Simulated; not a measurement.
Question: KF (rock salt, Fm-3m) is relaxed with DFT-PBE with PAW potentials. What lattice parameters of the conventional cell result?

Answer: a = 5.421 Å.

Question: Is it a metal or does it have a gap at this level?

Answer: A gap of 5.96 eV, direct.

Measured, for comparison: gap (eV) 10.90 [temperature not stated; as given in David Koller, Peter Blaha, Fabien Tran, Journal of Physics Condensed Matter (2013), arXiv:1304.4470] against 5.96; a (Å) 5.311 [0 K or low temperature; as given in Klaus Doll, Hermann Stoll, Physical review. B, Condensed matter (1997), arXiv:cond-mat/9707218] against 5.421. The calculation is for a static lattice.

The PBE relaxation kept the symmetry of its start; phonons on a q-mesh show no instability.

Potentials: the later of the program's two PAW sets.
